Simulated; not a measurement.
# AlBH2 (triplet): PBE, r2SCAN, PBE0, B3LYP, wB97M-V, B2PLYP over vertical spin and charge gaps, 6-31G

Aim: run AlBH2 (triplet) with these functionals over vertical spin and charge gaps, and hold them against the top wave-function level at the same points.

Computed with an electronic-structure code, Gaussian basis. Level: 6-31G, all electrons in the functionals, frozen cores in the correlation of double hybrids and RPA.

To be run: PBE, r2SCAN, PBE0, B3LYP, wB97M-V, B2PLYP, at charge 0, triplet; charge 0, singlet; charge 0, quintet; charge 1, doublet; charge 1, quartet.

21 further runs of the same task are left out: 8 that didn't finish, 13 set aside as unsound or not needed.

### 1 What is computed

The geometry is a PBE0/def2-TZVP stationary point (not a proven minimum).

4 atoms, charge 0, spin multiplicity 3.

Atoms are counted from 1 here; the program's logs count them from 0.

Bond lengths: B1–Al2 2.079 Å, Al2–H3 1.585 Å, Al2–H4 1.585 Å. Angles: B1–Al2–H3 117.0°, B1–Al2–H4 117.0°, H3–Al2–H4 125.9°.

Coordinates:

```xyz
4
AlBH2
B     0.0000    0.0000    1.5511
Al    0.0000    0.0000   -0.5282
H     0.0000   -1.4113   -1.2487
H     0.0000    1.4113   -1.2487
```

No dispersion term is added; wB97M-V holds VV10 nonlocal correlation. B3LYP takes the VWN-RPA correlation.

The geometry shown and the zero of energy belong to the point charge 0, triplet. The yardstick, FCI, and other wave-function levels (R restricted, U unrestricted, valence and pair active spaces) come from earlier runs.

### 2 PBE, charge 0, triplet

The input, in.yaml:

```yaml
crystal:
  periodic: [false, false, false]
  atoms:
    - {symbol: B, position_ang: [0.000000, 0.000000, 1.551119]}
    - {symbol: Al, position_ang: [0.000000, 0.000000, -0.528209]}
    - {symbol: H, position_ang: [0.000000, -1.411327, -1.248716]}
    - {symbol: H, position_ang: [0.000000, 1.411327, -1.248716]}
basis:
  gaussian: {orbitals: 6-31G}
magnetization: {spin_polarized: true, initial_magnetization: 2}
hamiltonian: {xc: {name: PBE}}
output: {orbitals: {seedname: orbitals}}
```

Run with:

```
dft run in.yaml --threads 1 --pin off --events-out ev --progress --plain --max-ram 2393MiB
```

Standard output (excerpt; [...] marks lines left out):

```text
Functional definition: PBE
  name "PBE"
  cite "Perdew, Burke & Ernzerhof, Phys. Rev. Lett. 77, 3865 (1996) doi:10.1103/PhysRevLett.77.3865"
  parent pbe
[...]
328 factors; integrals over basis functions are off by at most 1.5e-4 eV
[...]
mean field -7294.63012420 eV, -268.0727125865 hartree, gradient 2.1e-5 eV, S^2 2.001973; 5 other end points of the search recorded, 0 dependent functions left out
reference -7294.63016752 eV, -268.0727141785 hartree; 11, 9 occupied and 15, 17 virtual orbitals, 328 factors
Total energy: -7294.63016752 eV, -268.0727141785 hartree
```

Run time: 1.2 s. Hardware: 1 thread of Intel Xeon Platinum 8488C, shared host.

From the report: ⟨S²⟩ of the determinant 2.002 (pure triplet: 2.00).

### 3 PBE, charge 0, singlet

Changes to in.yaml since step 2:

```diff
@@ -9,3 +9,3 @@
   gaussian: {orbitals: 6-31G}
-magnetization: {spin_polarized: true, initial_magnetization: 2}
+magnetization: {spin_polarized: true, initial_magnetization: 0}
 hamiltonian: {xc: {name: PBE}}
```

Same command.

Standard output (excerpt; [...] marks lines left out):

```text
Functional definition: PBE
  name "PBE"
  cite "Perdew, Burke & Ernzerhof, Phys. Rev. Lett. 77, 3865 (1996) doi:10.1103/PhysRevLett.77.3865"
  parent pbe
[...]
328 factors; integrals over basis functions are off by at most 1.5e-4 eV
[...]
mean field -7294.35857129 eV, -268.0627332012 hartree, gradient 5.6e-6 eV, S^2 0.941908; 19 other end points of the search recorded, 0 dependent functions left out
reference -7294.35861193 eV, -268.0627346946 hartree; 10, 10 occupied and 16, 16 virtual orbitals, 328 factors
Total energy: -7294.35861193 eV, -268.0627346946 hartree
```

Run time: 6.5 s. Hardware: 1 thread of Intel Xeon Platinum 8488C, shared host.

From the report: ⟨S²⟩ of the determinant 0.942 (pure singlet: 0.00). The determinant is far from a pure spin state, so its energy mixes those of several spin states (harmless only where they are near-degenerate, as at dissociation).

From charge 0, triplet: +26.2 kJ/mol.

### 4 PBE, charge 0, quintet

Changes to in.yaml since step 3:

```diff
@@ -9,3 +9,3 @@
   gaussian: {orbitals: 6-31G}
-magnetization: {spin_polarized: true, initial_magnetization: 0}
+magnetization: {spin_polarized: true, initial_magnetization: 4}
 hamiltonian: {xc: {name: PBE}}
```

Same command.

Standard output (excerpt; [...] marks lines left out):

```text
Functional definition: PBE
  name "PBE"
  cite "Perdew, Burke & Ernzerhof, Phys. Rev. Lett. 77, 3865 (1996) doi:10.1103/PhysRevLett.77.3865"
  parent pbe
[...]
328 factors; integrals over basis functions are off by at most 1.5e-4 eV
[...]
mean field -7290.74597116 eV, -267.9299725950 hartree, gradient 1.6e-5 eV, S^2 6.001612; 4 other end points of the search recorded, 0 dependent functions left out
reference -7290.74601707 eV, -267.9299742823 hartree; 12, 8 occupied and 14, 18 virtual orbitals, 328 factors
Total energy: -7290.74601707 eV, -267.9299742823 hartree
```

It took 1.5 s on 1 thread of Intel Xeon Platinum 8488C, shared host.

From the report: ⟨S²⟩ of the determinant 6.002 (pure quintet: 6.00).

From charge 0, triplet: +374.8 kJ/mol.

### 5 PBE, charge 1, doublet

Changes to in.yaml since step 4:

```diff
@@ -9,3 +9,4 @@
   gaussian: {orbitals: 6-31G}
-magnetization: {spin_polarized: true, initial_magnetization: 4}
+total_charge: 1
+magnetization: {spin_polarized: true, initial_magnetization: 1}
 hamiltonian: {xc: {name: PBE}}
```

Launched as before.

Standard output (excerpt; [...] marks lines left out):

```text
Functional definition: PBE
  name "PBE"
  cite "Perdew, Burke & Ernzerhof, Phys. Rev. Lett. 77, 3865 (1996) doi:10.1103/PhysRevLett.77.3865"
  parent pbe
[...]
328 factors; integrals over basis functions are off by at most 1.5e-4 eV
[...]
mean field -7286.39976439 eV, -267.7702524422 hartree, gradient 2.1e-5 eV, S^2 0.752683; 3 other end points of the search recorded, 0 dependent functions left out
reference -7286.39980300 eV, -267.7702538610 hartree; 10, 9 occupied and 16, 17 virtual orbitals, 328 factors
Total energy: -7286.39980300 eV, -267.7702538610 hartree
```

It took 0.97 s on 1 thread of Intel Xeon Platinum 8488C, shared host.

From the report: ⟨S²⟩ of the determinant 0.753 (pure doublet: 0.75).

From charge 0, triplet: +794.1 kJ/mol.

### 6 PBE, charge 1, quartet

Changes to in.yaml since step 5:

```diff
@@ -10,3 +10,3 @@
 total_charge: 1
-magnetization: {spin_polarized: true, initial_magnetization: 1}
+magnetization: {spin_polarized: true, initial_magnetization: 3}
 hamiltonian: {xc: {name: PBE}}
```

Same command.

Standard output (excerpt; [...] marks lines left out):

```text
Functional definition: PBE
  name "PBE"
  cite "Perdew, Burke & Ernzerhof, Phys. Rev. Lett. 77, 3865 (1996) doi:10.1103/PhysRevLett.77.3865"
  parent pbe
[...]
328 factors; integrals over basis functions are off by at most 1.5e-4 eV
[...]
mean field -7283.60709057 eV, -267.6676235721 hartree, gradient 1.2e-5 eV, S^2 3.759043; 14 other end points of the search recorded, 0 dependent functions left out
reference -7283.60713385 eV, -267.6676251629 hartree; 11, 8 occupied and 15, 18 virtual orbitals, 328 factors
Total energy: -7283.60713385 eV, -267.6676251629 hartree
```

Wall time 2.5 s (1 thread of Intel Xeon Platinum 8488C, shared host).

From the report: ⟨S²⟩ of the determinant 3.759 (pure quartet: 3.75).

From charge 0, triplet: +1063.6 kJ/mol.

### 7 r2SCAN, charge 0, triplet

Changes to in.yaml since step 6:

```diff
@@ -9,5 +9,4 @@
   gaussian: {orbitals: 6-31G}
-total_charge: 1
-magnetization: {spin_polarized: true, initial_magnetization: 3}
-hamiltonian: {xc: {name: PBE}}
-output: {orbitals: {seedname: orbitals}}
+magnetization: {spin_polarized: true, initial_magnetization: 2}
+hamiltonian: {xc: {name: r2SCAN}}
+output: {forces: true}
```

Same command.

Standard output:

```text
Functional definition: r2SCAN
  name "r2SCAN"
  cite "Furness, Kaplan, Ning, Perdew & Sun, J. Phys. Chem. Lett. 11, 8208 (2020) doi:10.1021/acs.jpclett.0c02405"
  cite "Furness, Kaplan, Ning, Perdew & Sun, J. Phys. Chem. Lett. 11, 9248 (2020) doi:10.1021/acs.jpclett.0c03077"
  parent r2scan
  parameter k0 = 0.174
  parameter k1 = 0.065
  parameter a1 = 4.9479
  exchange = r2scan_x(k0 = k0, k1 = k1, a1 = a1)
  correlation = r2scan_c
328 factors; integrals over basis functions are off by at most 1.5e-4 eV
mean field evaluation 1: about -7298.0828 eV, gradient 6.2e0 eV
mean field evaluation 2: about -7298.2154 eV, gradient 4.9e0 eV
mean field evaluation 4: about -7298.5133 eV, gradient 4.5e-1 eV
mean field evaluation 8: about -7298.5123 eV, gradient 4.0e-3 eV
mean field evaluation 16: about -7297.6881 eV, gradient 2.2e0 eV
mean field -7298.51233279 eV, -268.2153811206 hartree, gradient 2.9e-5 eV, S^2 2.002538; 5 other end points of the search recorded, 0 dependent functions left out
the calculation of the forces begins
reference -7298.51234836 eV, -268.2153816928 hartree; 11, 9 occupied and 15, 17 virtual orbitals, 328 factors
Total energy: -7298.51234836 eV, -268.2153816928 hartree
Atom 0 at     0.000000     0.000000     1.551119 Å, force    -0.000000    -0.000000     0.150035 eV/Å
Atom 1 at     0.000000     0.000000    -0.528209 Å, force     0.000000     0.000000     0.106665 eV/Å
Atom 2 at     0.000000    -1.411327    -1.248716 Å, force    -0.000000    -0.256692    -0.128350 eV/Å
Atom 3 at     0.000000     1.411327    -1.248716 Å, force    -0.000000     0.256692    -0.128350 eV/Å
Dipole moment:     0.000000     0.000000     0.061359 e Å
```

It took 2.9 s on 1 thread of Intel Xeon Platinum 8488C, shared host.

From the report: ⟨S²⟩ of the determinant 2.003 (pure triplet: 2.00).

### 8 r2SCAN, charge 0, singlet

Changes to in.yaml since step 7:

```diff
@@ -9,3 +9,3 @@
   gaussian: {orbitals: 6-31G}
-magnetization: {spin_polarized: true, initial_magnetization: 2}
+magnetization: {spin_polarized: true, initial_magnetization: 0}
 hamiltonian: {xc: {name: r2SCAN}}
```

Same command.

Standard output:

```text
Functional definition: r2SCAN
  name "r2SCAN"
  cite "Furness, Kaplan, Ning, Perdew & Sun, J. Phys. Chem. Lett. 11, 8208 (2020) doi:10.1021/acs.jpclett.0c02405"
  cite "Furness, Kaplan, Ning, Perdew & Sun, J. Phys. Chem. Lett. 11, 9248 (2020) doi:10.1021/acs.jpclett.0c03077"
  parent r2scan
  parameter k0 = 0.174
  parameter k1 = 0.065
  parameter a1 = 4.9479
  exchange = r2scan_x(k0 = k0, k1 = k1, a1 = a1)
  correlation = r2scan_c
328 factors; integrals over basis functions are off by at most 1.5e-4 eV
mean field evaluation 1: about -7296.8966 eV, gradient 6.8e0 eV
mean field evaluation 2: about -7293.8238 eV, gradient 1.4e1 eV
mean field evaluation 4: about -7294.5905 eV, gradient 1.1e1 eV
mean field evaluation 8: about -7297.3064 eV, gradient 4.3e-1 eV
mean field evaluation 16: about -7297.7556 eV, gradient 1.6e0 eV
mean field evaluation 32: about -7297.0849 eV, gradient 4.3e0 eV
mean field evaluation 64: about -7298.0674 eV, gradient 3.4e-2 eV
mean field evaluation 96: about -7297.3041 eV, gradient 9.0e-4 eV
mean field evaluation 128: about -7298.0834 eV, gradient 7.1e-1 eV
mean field -7298.15498792 eV, -268.2022489388 hartree, gradient 1.8e-6 eV, S^2 0.958638; 16 other end points of the search recorded, 0 dependent functions left out
the calculation of the forces begins
reference -7298.15500321 eV, -268.2022495010 hartree; 10, 10 occupied and 16, 16 virtual orbitals, 328 factors
Total energy: -7298.15500321 eV, -268.2022495010 hartree
Atom 0 at     0.000000     0.000000     1.551119 Å, force    -0.000000    -0.000000     0.846042 eV/Å
Atom 1 at     0.000000     0.000000    -0.528209 Å, force    -0.000000     0.000000    -0.401217 eV/Å
Atom 2 at     0.000000    -1.411327    -1.248716 Å, force     0.000000    -0.267125    -0.222413 eV/Å
Atom 3 at     0.000000     1.411327    -1.248716 Å, force     0.000000     0.267125    -0.222413 eV/Å
Dipole moment:    -0.000000     0.000000    -0.040952 e Å
```

It took 15 s on 1 thread of Intel Xeon Platinum 8488C, shared host.

From the report: ⟨S²⟩ of the determinant 0.959 (pure singlet: 0.00). The determinant is far from a pure spin state, so its energy mixes those of several spin states (harmless only where they are near-degenerate, as at dissociation).

From charge 0, triplet: +34.5 kJ/mol.

### 9 r2SCAN, charge 0, quintet

Changes to in.yaml since step 8:

```diff
@@ -9,4 +9,3 @@
   gaussian: {orbitals: 6-31G}
-magnetization: {spin_polarized: true, initial_magnetization: 0}
+magnetization: {spin_polarized: true, initial_magnetization: 4}
 hamiltonian: {xc: {name: r2SCAN}}
-output: {forces: true}
```

The command is unchanged.

Standard output (excerpt; [...] marks lines left out):

```text
Functional definition: r2SCAN
  name "r2SCAN"
  cite "Furness, Kaplan, Ning, Perdew & Sun, J. Phys. Chem. Lett. 11, 8208 (2020) doi:10.1021/acs.jpclett.0c02405"
  cite "Furness, Kaplan, Ning, Perdew & Sun, J. Phys. Chem. Lett. 11, 9248 (2020) doi:10.1021/acs.jpclett.0c03077"
  parent r2scan
[...]
328 factors; integrals over basis functions are off by at most 1.5e-4 eV
[...]
mean field -7294.83227848 eV, -268.0801416191 hartree, gradient 2.6e-5 eV, S^2 6.003985; 3 other end points of the search recorded, 0 dependent functions left out
reference -7294.83229546 eV, -268.0801422433 hartree; 12, 8 occupied and 14, 18 virtual orbitals, 328 factors
Total energy: -7294.83229546 eV, -268.0801422433 hartree
```

Run time: 2.5 s. Hardware: 1 thread of Intel Xeon Platinum 8488C, shared host.

From the report: ⟨S²⟩ of the determinant 6.004 (pure quintet: 6.00).

From charge 0, triplet: +355.1 kJ/mol.

### 10 r2SCAN, charge 1, doublet

Changes to in.yaml since step 9:

```diff
@@ -9,3 +9,4 @@
   gaussian: {orbitals: 6-31G}
-magnetization: {spin_polarized: true, initial_magnetization: 4}
+total_charge: 1
+magnetization: {spin_polarized: true, initial_magnetization: 1}
 hamiltonian: {xc: {name: r2SCAN}}
```

Same command.

Standard output (excerpt; [...] marks lines left out):

```text
Functional definition: r2SCAN
  name "r2SCAN"
  cite "Furness, Kaplan, Ning, Perdew & Sun, J. Phys. Chem. Lett. 11, 8208 (2020) doi:10.1021/acs.jpclett.0c02405"
  cite "Furness, Kaplan, Ning, Perdew & Sun, J. Phys. Chem. Lett. 11, 9248 (2020) doi:10.1021/acs.jpclett.0c03077"
  parent r2scan
[...]
328 factors; integrals over basis functions are off by at most 1.5e-4 eV
[...]
mean field -7290.14878361 eV, -267.9080263574 hartree, gradient 3.2e-5 eV, S^2 0.754345; 5 other end points of the search recorded, 0 dependent functions left out
reference -7290.14879677 eV, -267.9080268410 hartree; 10, 9 occupied and 16, 17 virtual orbitals, 328 factors
Total energy: -7290.14879677 eV, -267.9080268410 hartree
```

Run time: 2.3 s. Hardware: 1 thread of Intel Xeon Platinum 8488C, shared host.

From the report: ⟨S²⟩ of the determinant 0.754 (pure doublet: 0.75).

From charge 0, triplet: +807.0 kJ/mol.

### 11 r2SCAN, charge 1, quartet

Changes to in.yaml since step 10:

```diff
@@ -10,3 +10,3 @@
 total_charge: 1
-magnetization: {spin_polarized: true, initial_magnetization: 1}
+magnetization: {spin_polarized: true, initial_magnetization: 3}
 hamiltonian: {xc: {name: r2SCAN}}
```

Launched as before.

Standard output (excerpt; [...] marks lines left out):

```text
Functional definition: r2SCAN
  name "r2SCAN"
  cite "Furness, Kaplan, Ning, Perdew & Sun, J. Phys. Chem. Lett. 11, 8208 (2020) doi:10.1021/acs.jpclett.0c02405"
  cite "Furness, Kaplan, Ning, Perdew & Sun, J. Phys. Chem. Lett. 11, 9248 (2020) doi:10.1021/acs.jpclett.0c03077"
  parent r2scan
[...]
328 factors; integrals over basis functions are off by at most 1.5e-4 eV
[...]
mean field -7287.37959183 eV, -267.8062604364 hartree, gradient 2.7e-5 eV, S^2 3.771414; 10 other end points of the search recorded, 0 dependent functions left out
reference -7287.37960710 eV, -267.8062609976 hartree; 11, 8 occupied and 15, 18 virtual orbitals, 328 factors
Total energy: -7287.37960710 eV, -267.8062609976 hartree
```

It took 3.9 s on 1 thread of Intel Xeon Platinum 8488C, shared host.

From the report: ⟨S²⟩ of the determinant 3.771 (pure quartet: 3.75).

From charge 0, triplet: +1074.1 kJ/mol.

### 12 PBE0, charge 0, triplet

Changes to in.yaml since step 11:

```diff
@@ -9,4 +9,4 @@
   gaussian: {orbitals: 6-31G}
-total_charge: 1
-magnetization: {spin_polarized: true, initial_magnetization: 3}
-hamiltonian: {xc: {name: r2SCAN}}
+magnetization: {spin_polarized: true, initial_magnetization: 2}
+hamiltonian: {xc: {name: PBE0}}
+output: {forces: true, orbitals: {seedname: orbitals}}
```

Launched as before.

Standard output:

```text
Functional definition: PBE0
  name "PBE0"
  cite "Adamo & Barone, J. Chem. Phys. 110, 6158 (1999) doi:10.1063/1.478522"
  cite "Perdew, Burke & Ernzerhof, Phys. Rev. Lett. 77, 3865 (1996) doi:10.1103/PhysRevLett.77.3865"
  parent pbe
  parameter a = 0.25
  parameter kappa = 0.804
  parameter beta = 0.06672455060314922
  exchange = (1 - a)*pbe_x(kappa = kappa, mu = beta*pi^2/3) + a*exact_x
  correlation = pbe_c(beta = beta)
328 factors; integrals over basis functions are off by at most 1.5e-4 eV
mean field evaluation 1: about -7295.0164 eV, gradient 5.5e0 eV
mean field evaluation 2: about -7295.2803 eV, gradient 3.6e0 eV
mean field evaluation 4: about -7295.4422 eV, gradient 3.4e-1 eV
mean field evaluation 8: about -7295.4769 eV, gradient 2.5e-2 eV
mean field evaluation 16: about -7295.4770 eV, gradient 2.8e-5 eV
mean field -7295.47696427 eV, -268.1038333850 hartree, gradient 2.8e-5 eV, S^2 2.001429; 1 other end points of the search recorded, 0 dependent functions left out
the calculation of the forces begins
reference -7295.47699632 eV, -268.1038345627 hartree; 11, 9 occupied and 15, 17 virtual orbitals, 328 factors
Total energy: -7295.47699632 eV, -268.1038345627 hartree
Atom 0 at     0.000000     0.000000     1.551119 Å, force    -0.000000    -0.000000     0.151047 eV/Å
Atom 1 at     0.000000     0.000000    -0.528209 Å, force     0.000000     0.000000     0.089736 eV/Å
Atom 2 at     0.000000    -1.411327    -1.248716 Å, force    -0.000000    -0.272281    -0.120392 eV/Å
Atom 3 at     0.000000     1.411327    -1.248716 Å, force    -0.000000     0.272281    -0.120392 eV/Å
Dipole moment:     0.000000     0.000000     0.042665 e Å
```

Wall time 2.5 s (1 thread of Intel Xeon Platinum 8488C, shared host).

From the report: ⟨S²⟩ of the determinant 2.001 (pure triplet: 2.00).

### 13 PBE0, charge 0, singlet

Changes to in.yaml since step 12:

```diff
@@ -9,3 +9,3 @@
   gaussian: {orbitals: 6-31G}
-magnetization: {spin_polarized: true, initial_magnetization: 2}
+magnetization: {spin_polarized: true, initial_magnetization: 0}
 hamiltonian: {xc: {name: PBE0}}
```

Launched as before.

Standard output:

```text
Functional definition: PBE0
  name "PBE0"
  cite "Adamo & Barone, J. Chem. Phys. 110, 6158 (1999) doi:10.1063/1.478522"
  cite "Perdew, Burke & Ernzerhof, Phys. Rev. Lett. 77, 3865 (1996) doi:10.1103/PhysRevLett.77.3865"
  parent pbe
  parameter a = 0.25
  parameter kappa = 0.804
  parameter beta = 0.06672455060314922
  exchange = (1 - a)*pbe_x(kappa = kappa, mu = beta*pi^2/3) + a*exact_x
  correlation = pbe_c(beta = beta)
328 factors; integrals over basis functions are off by at most 1.5e-4 eV
mean field evaluation 1: about -7294.2491 eV, gradient 5.6e0 eV
mean field evaluation 2: about -7294.5057 eV, gradient 1.8e0 eV
mean field evaluation 4: about -7294.5364 eV, gradient 2.2e-1 eV
mean field evaluation 8: about -7294.5623 eV, gradient 8.2e-3 eV
mean field evaluation 16: about -7294.6590 eV, gradient 6.4e-1 eV
mean field evaluation 32: about -7294.8165 eV, gradient 1.4e-1 eV
mean field evaluation 64: about -7294.5623 eV, gradient 6.5e-6 eV
mean field evaluation 96: about -7295.1584 eV, gradient 8.4e-1 eV
mean field -7295.19554152 eV, -268.0934912898 hartree, gradient 5.7e-6 eV, S^2 0.924284; 9 other end points of the search recorded, 0 dependent functions left out
the calculation of the forces begins
reference -7295.19557133 eV, -268.0934923851 hartree; 10, 10 occupied and 16, 16 virtual orbitals, 328 factors
Total energy: -7295.19557133 eV, -268.0934923851 hartree
Atom 0 at     0.000000     0.000000     1.551119 Å, force    -0.000001    -0.000000     0.963915 eV/Å
Atom 1 at     0.000000     0.000000    -0.528209 Å, force     0.000002     0.000000    -0.506981 eV/Å
Atom 2 at     0.000000    -1.411327    -1.248716 Å, force    -0.000001    -0.286897    -0.228467 eV/Å
Atom 3 at     0.000000     1.411327    -1.248716 Å, force    -0.000001     0.286897    -0.228467 eV/Å
Dipole moment:     0.000000     0.000000    -0.087243 e Å
```

Run time: 5.5 s. Hardware: 1 thread of Intel Xeon Platinum 8488C, shared host.

From the report: ⟨S²⟩ of the determinant 0.924 (pure singlet: 0.00). The determinant is far from a pure spin state, so its energy mixes those of several spin states (harmless only where they are near-degenerate, as at dissociation).

From charge 0, triplet: +27.2 kJ/mol.

The fields below are evaluated on a grid from the run's orbitals.

Frontier orbitals at PBE0/6-31G (alpha spin), with the share of their density that lies nearest to each atom:

| orbital | energy (eV) | lies on |
| --- | --- | --- |
| HOMO-1 | -8.93 | H3, H4 about 43 % each; Al2 11 % |
| HOMO | -5.95 | B1 74 %; Al2 17 % |
| LUMO | -2.70 | B1 50 %; Al2 33 %; H3, H4 about 9 % each |

ELF in a plane through or near 4 of the atoms.

Ten even steps from '0' (0.00) to '9' (1.00):
```
0000000000000000000000000000
0000000000000000000000000000
0000000002343100000000000000
0000000159999851000000000000
0000001799999973000000000000
0000005999999974000000000000
0000007999999974110012331000
0000005899999765443246776300
0000002579861112786248998710
0000000136417862893317999820
0000000136417862893217999820
0000002579861112786248998710
0000005899999765443246776300
0000007999999974110012331000
0000005999999974000000000000
0000001899999973000000000000
0000000159999851000000000000
0000000002343100000000000000
0000000000000000000000000000
0000000000000000000000000000
```
The map spans 9.0 Å across and 8.0 Å up, centred on the molecule. Atoms in the plane (x, y in Å): B1 (1.9, 0.0), Al2 (-0.2, 0.0), H3 (-0.9, -1.4), H4 (-0.9, 1.4).

On the surface of density 0.002 e/bohr³ the electrostatic potential runs from -0.79 V near B1 to 2.34 V near Al2.

The spin density lies nearest to B1 76 % (both signs); Al2 18 % (both signs).

[end of part 1 of 3]
